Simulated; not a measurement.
## Computed properties of YN

YN:
```xyz
2
Lattice="0.0000 2.4479 2.4479 2.4479 0.0000 2.4479 2.4479 2.4479 0.0000" Properties=species:S:1:pos:R:3 pbc="T T T"
N      0.0000     0.0000     0.0000
Y      2.4479     2.4479     2.4479
```

Space group Fm-3m (No. 225), rock salt; conventional cell a = b = c = 4.8958 Å, α = β = γ = 90.00°.

Method: DFT-r²SCAN with PAW potentials. Geometry: relaxed at this level of theory. Other levels are named where they apply.

**Cell and energy**

```
Quantity                                                       Value
-----------------------------------------------------  -------------
Volume per atom                                             14.67 Å³
Density                                                   5.83 g/cm³
Formation energy from the elements (no fitted shifts)  -1.97 eV/atom
```

**Electronic structure**

```
Item                                                                                                                      Result
---------------------------------------------------------------------  ---------------------------------------------------------
Band gap                                                                                                      0.58 eV (indirect)
Valence-band maximum                                                                                                        at Γ
Conduction-band minimum                                                                              at X (3 equivalent valleys)
Smallest direct gap on the standard path                                                                                 0.98 eV
Electron effective mass                                                                    0.15, 0.15, 1.3 mₑ (principal values)
Electron effective mass with spin–orbit coupling                                           0.15, 0.15, 1.3 mₑ (principal values)
Hole effective mass, band 1 of 3 at the edge                             1.1 along [100], 1.1 along [110], 0.49 along [111] (mₑ)
Hole effective mass, band 2 of 3 at the edge                            1.1 along [100], 0.39 along [110], 0.49 along [111] (mₑ)
Hole effective mass, band 3 of 3 at the edge                           0.17 along [100], 0.23 along [110], 0.27 along [111] (mₑ)
Hole effective mass with spin–orbit coupling, band 1 of 2 at the edge   1.1 along [100], 0.61 along [110], 0.49 along [111] (mₑ)
Hole effective mass with spin–orbit coupling, band 2 of 2 at the edge  0.24 along [100], 0.28 along [110], 0.31 along [111] (mₑ)
HSE06 gap on the r²SCAN cell                                                                                             1.10 eV
Gap with spin–orbit coupling                                                                                             0.56 eV
Z2 indices of the occupied bands with spin–orbit coupling                                                                0;(000)
```

**Mechanics**

```
Property                             Result
----------------------------------  -------
Bulk modulus (Birch–Murnaghan fit)  169 GPa
Pressure derivative B′                  4.2
```

**Charges**

```
Quantity                    Value
-------------  ------------------
Bader charges  N -1.97, Y +1.97 e
```

Measured values beside these (the calculation is for a static lattice, so differences also hold thermal and zero-point effects unless the basis says static lattice):

| quantity | measured | r²SCAN | basis and source |
|---|---|---|---|
| a (Å) | 4.877 | 4.896 | temperature not stated; as given in G. Soto, M.G. Moreno-Armenta, A. Reyes-Serrato, Computational Materials Science (2007), arXiv:cond-mat/0703568 |
| ΔH_f (eV/atom) | -1.55 | -1.97 | room temperature; 298 K; as given in Rico Friedrich, Stefano Curtarolo, The Journal of Chemical Physics (2024), arXiv:2310.18187 |

The cell was relaxed with r²SCAN under the symmetry of its start. The run is not spin-polarised. The references are the lowest solids computed at this level, not always the standard phases (solids in place of the gases). Spin–orbit coupling is left out wherever it is not named.

Potentials: the later of the program's two PAW sets.
